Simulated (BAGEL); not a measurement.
**CH3Cl (chloromethane): a chain of runs**

We compute a single-point energy (HF/MIDI!), then energy and forces (CASPT2(2,2)/MIDI!) of CH3Cl (chloromethane). 

The calculation is run with BAGEL 1.2.2.

4 further runs of the same task are left out: 1 that didn't finish, 3 set aside as unsound or not needed.

**Experimental background.**

NIST CCCBDB quotes, for the gas: dipole moment 1.87 D.

The runs below are set against these values where they give the same quantity.

**1. The system as given**

CH3Cl: 5 atoms, total charge 0, spin state singlet. SMILES: `CCl`. The coordinates come from a PBE0-D4/def2-TZVP relaxation.

Bond lengths: C1–Cl2 1.773 Å, C1–H3 1.087 Å, C1–H4 1.088 Å, C1–H5 1.088 Å. Angles: Cl2–C1–H3 108.7°, Cl2–C1–H4 108.7°, Cl2–C1–H5 108.6°, H3–C1–H4 110.3°, H3–C1–H5 110.3°, H4–C1–H5 110.3°.

**2. The energy at HF/MIDI! (density fitting with svp-jkfit) (run 1)**

Contents of calc.json:

```json
{ "bagel" : [

{
  "title" : "molecule",
  "basis" : "midi_.json",
  "df_basis" : "svp-jkfit",
  "angstrom" : "false",
  "geometry" : [
    { "atom" : "C", "xyz" : [    -0.22846789,     0.01889726,     0.09694295 ] },
    { "atom" : "Cl", "xyz" : [     2.77676357,    -0.54953236,    -1.27084082 ] },
    { "atom" : "H", "xyz" : [    -0.53819400,    -1.35191007,     1.59625166 ] },
    { "atom" : "H", "xyz" : [    -1.66295899,    -0.18349241,    -1.36079178 ] },
    { "atom" : "H", "xyz" : [    -0.25284536,     1.92695373,     0.86001436 ] }
  ]
},

{
  "title" : "hf"
},

{
  "title" : "print",
  "file" : "orbitals.molden",
  "orbitals" : "true"
}

]}
```

The basis set MIDI! is read from a file made from the Basis Set Exchange's data (not shown).

Launch:

```sh
$ BAGEL_NUM_THREADS=1 BAGEL calc.json > calc.out
```

The log of the run:

```text
* using 1 threads per process

  ===============================================================
  ===============================================================

  *** Geometry ***

  { "atom" : "C", "xyz" : [     -0.228468,      0.018897,      0.096943 ] },
  { "atom" : "Cl", "xyz" : [      2.776764,     -0.549532,     -1.270841 ] },
  { "atom" : "H", "xyz" : [     -0.538194,     -1.351910,      1.596252 ] },
  { "atom" : "H", "xyz" : [     -1.662959,     -0.183492,     -1.360792 ] },
  { "atom" : "H", "xyz" : [     -0.252845,      1.926954,      0.860014 ] },

  Number of auxiliary basis functions:      257

  Since a DF basis is specified, we compute 2- and 3-index integrals:
    o Being stored without compression. Storage requirement is 0.002 GB

  Number of basis functions:       33
  Number of electrons      :       26

    * METHOD: MOLECULE                             0.03

  *** RHF ***

  === Nuclear Repulsion ===
    51.5382871241

      * DIIS with orbital gradients will be used.

  === RHF iteration (midi_.json) ===
      0       -496.68144742          0.01271650           0.00
      1       -496.70299600          0.00258995           0.00
      2       -496.70398517          0.00076486           0.00
      3       -496.70404954          0.00020105           0.00
      4       -496.70405363          0.00004100           0.00
      5       -496.70405397          0.00000685           0.00
      6       -496.70405399          0.00000170           0.00
      7       -496.70405399          0.00000020           0.00
      8       -496.70405399          0.00000004           0.00
      9       -496.70405399          0.00000001           0.00
    * SCF iteration converged.

    * Permanent dipole moment:
           (    0.792948,    -0.150006,    -0.360889) a.u.

    * METHOD: HF                                   0.06

    * METHOD: PRINT                                0.00

  ===============================================================
```

Run time: 0.26 s. Hardware: 1 thread of Intel Xeon 6975P-C (Granite Rapids), shared host.

**3. Energy and forces at CASPT2(2,2)/MIDI! (density fitting with svp-jkfit) (run 2)**

Contents of caspt2.json:

```json
{ "bagel" : [

{
  "title" : "molecule",
  "basis" : "midi_.json",
  "df_basis" : "svp-jkfit",
  "geometry" : [
    { "atom" : "C", "xyz" : [    -0.22846789,     0.01889726,     0.09694295 ] },
    { "atom" : "Cl", "xyz" : [     2.77676357,    -0.54953236,    -1.27084082 ] },
    { "atom" : "H", "xyz" : [    -0.53819400,    -1.35191007,     1.59625166 ] },
    { "atom" : "H", "xyz" : [    -1.66295899,    -0.18349241,    -1.36079178 ] },
    { "atom" : "H", "xyz" : [    -0.25284536,     1.92695373,     0.86001436 ] }
  ]
},

{
  "title" : "hf"
},

{
  "title" : "force",
  "method" : [
    {
      "title" : "caspt2",
      "smith" : {
        "method" : "caspt2",
        "ms" : "true",
        "xms" : "true",
        "sssr" : "false",
        "shift" : 0.1,
        "ncore" : 6
      },
      "nstate" : 1,
      "nact" : 2,
      "nclosed" : 12,
      "active" : [7, 15],
      "maxiter" : 200,
      "fci_algorithm" : "hz",
      "natocc" : "true"
    }
  ]
}

]}
```

The basis set MIDI! is read from a file made from the Basis Set Exchange's data (not shown).

Launch:

```sh
$ BAGEL_NUM_THREADS=1 BAGEL caspt2.json > caspt2.out
```

The log of the run:

```text
* using 1 threads per process

  ===============================================================
  ===============================================================

  *** Geometry ***

  { "atom" : "C", "xyz" : [     -0.228468,      0.018897,      0.096943 ] },
  { "atom" : "Cl", "xyz" : [      2.776764,     -0.549532,     -1.270841 ] },
  { "atom" : "H", "xyz" : [     -0.538194,     -1.351910,      1.596252 ] },
  { "atom" : "H", "xyz" : [     -1.662959,     -0.183492,     -1.360792 ] },
  { "atom" : "H", "xyz" : [     -0.252845,      1.926954,      0.860014 ] },

  Number of auxiliary basis functions:      257

  Since a DF basis is specified, we compute 2- and 3-index integrals:
    o Being stored without compression. Storage requirement is 0.002 GB

  Number of basis functions:       33
  Number of electrons      :       26

    * METHOD: MOLECULE                             0.03

  *** RHF ***

  === Nuclear Repulsion ===
    51.5382871241

      * DIIS with orbital gradients will be used.

  === RHF iteration (midi_.json) ===
      0       -496.68144742          0.01271650           0.00
      1       -496.70299600          0.00258995           0.00
      2       -496.70398517          0.00076486           0.00
      3       -496.70404954          0.00020105           0.00
      4       -496.70405363          0.00004100           0.00
      5       -496.70405397          0.00000685           0.00
      6       -496.70405399          0.00000170           0.00
      7       -496.70405399          0.00000020           0.00
      8       -496.70405399          0.00000004           0.00
      9       -496.70405399          0.00000001           0.00
    * SCF iteration converged.

    * Permanent dipole moment:
           (    0.792948,    -0.150006,    -0.360889) a.u.

    * METHOD: HF                                   0.06

  The gradients will be computed analytically.
  ---------------------------
      CASSCF calculation
  ---------------------------

    ==== Active orbitals : =====
         Orbital 7
         Orbital 15
    ============================

    * nstate   :      1
    * nclosed  :     12
    * nact     :      2
    * nvirt    :     19
  === CASSCF iteration (midi_.json) ===

    * Using the second-order algorithm

      0  0      -496.70507458     2.77e-04      0.00

      1  0      -496.70828267     8.14e-04      0.02

      2  0      -496.71506251     1.99e-03      0.02

      3  0      -496.71910940     8.84e-04      0.02

      4  0      -496.71941595     1.48e-04      0.02

      5  0      -496.71942306     2.13e-05      0.02

      6  0      -496.71942315     2.79e-06      0.02

      7  0      -496.71942315     4.44e-07      0.02

      8  0      -496.71942315     9.07e-08      0.02

      9  0      -496.71942315     1.98e-08      0.02

     10  0      -496.71942315     4.32e-09      0.02

    * Second-order optimization converged. *

     guess   0:   closed 1.                   open ..

  === FCI iteration ===

      0  0      -496.70367463     6.77e-02      0.00
      1  0      -496.71927376     5.07e-03      0.00
      2  0 *    -496.71942315     1.69e-15      0.00

     * ci vector, state   0, <S^2> = 0.0000
       2.     0.9932716943
       .2    -0.1158073458

  === DF-CASPT2Grad calculation ===

    * freezing 6 orbitals

    * Approximate memory requirement for SMITH calulation per MPI process:
      o Storage requirement for T-amplitude, lambda, and residual is 0.00 GB
      o Storage requirement for MO integrals is 0.00 GB
      o Storage requirement for SMITH-computed gradient tensors is 0.00 GB
    * Calculating and saving rdm4

    * Zeroth order energy : state  0       -1.1591122625

    * CASPT2 iteration is performed using redundant basis

      ---- iteration ----

        0    -0.17507324     0.00741563      0.00
        1    -0.17565356     0.00083036      0.00
        2    -0.17566102     0.00007328      0.00
        3    -0.17566111     0.00001045      0.00
        4    -0.17566111     0.00000115      0.00
        5    -0.17566111     0.00000015      0.00
        6    -0.17566111     0.00000001      0.00
        7    -0.17566111     0.00000000      0.00

      -------------------

    * CASPT2 energy : state  0     -496.9011208665
        w/o shift correction       -496.8950842633
        reference weight              0.9430705715

      ---- iteration ----

        0    -0.20000099     0.00795975      0.00
        1    -0.20067288     0.00089869      0.00
        2    -0.20068160     0.00007880      0.00
        3    -0.20068171     0.00001118      0.00
        4    -0.20068171     0.00000123      0.00
        5    -0.20068171     0.00000016      0.00
        6    -0.20068171     0.00000001      0.00
        7    -0.20068171     0.00000000      0.00

      -------------------

    * CASPT2 energy:  -496.901120866512
    * Permanent dipole moment: CASPT2 unrelaxed
           (    0.734893,    -0.139024,    -0.334468) a.u.

  === CASSCF Z-vector iteration ===

         0      0.0008236029     0.0091437980      0.01
         1      0.0001940191     0.0004331473      0.01
         2      0.0000727555     0.0001551474      0.01
         3      0.0000330885     0.0002450349      0.01
         4      0.0000223883     0.0000531941      0.01
         5      0.0000097271     0.0000275213      0.01
         6      0.0000025900     0.0000167206      0.01
         7      0.0000004906     0.0000023910      0.01
         8      0.0000001177     0.0000001532      0.01
         9      0.0000000337     0.0000000459      0.01
        10      0.0000000150     0.0000000313      0.01
        11      0.0000000036     0.0000000109      0.01
        12      0.0000000006     0.0000000004      0.01
    * Permanent dipole moment: CASPT2 relaxed
           (    0.722168,    -0.136617,    -0.328676) a.u.

  * Nuclear energy gradient

    o Atom   0
        x          0.0074574500
        y         -0.0014567824
        z         -0.0033371578
    o Atom   1
        x         -0.0161674562
        y          0.0030648205
        z          0.0073570250
    o Atom   2
        x          0.0025142113
        y          0.0015712598
        z         -0.0030912484
    o Atom   3
        x          0.0040837613
        y         -0.0001032487
        z          0.0010977025
    o Atom   4
        x          0.0021120337
        y         -0.0030760493
        z         -0.0020263213

    * METHOD: FORCE                                0.57

  ===============================================================
```

Wall time 0.83 s (1 thread of Intel Xeon 6975P-C (Granite Rapids), shared host).

**4. Outcome**

| quantity | value |
| --- | --- |
| run 1, HF/MIDI!: total energy | -496.70405 Eh |
| run 1, HF/MIDI!: dipole moment | 2.25 D |
| run 1, HF/MIDI!: HOMO energy | -11.65 eV |
| run 1, HF/MIDI!: LUMO energy | 6.07 eV |
| run 1, HF/MIDI!: HOMO–LUMO gap | 17.72 eV |
| run 2, CASPT2(2,2)/MIDI!: total energy | -496.90112 Eh |
| run 2, CASPT2(2,2)/MIDI!: dipole moment (of the density that the program reports) | 2.05 D |
| run 2, CASPT2(2,2)/MIDI!: largest force on an atom | 0.927 eV/Å |

At HF/MIDI!: The measured dipole moment is 1.87 D (NIST CCCBDB); the computed value is 0.38 D (20 %) too high. The largest force (run 2, CASPT2(2,2)/MIDI!) is 0.93 eV/Å: the shape isn't a stationary point for this species at this level.
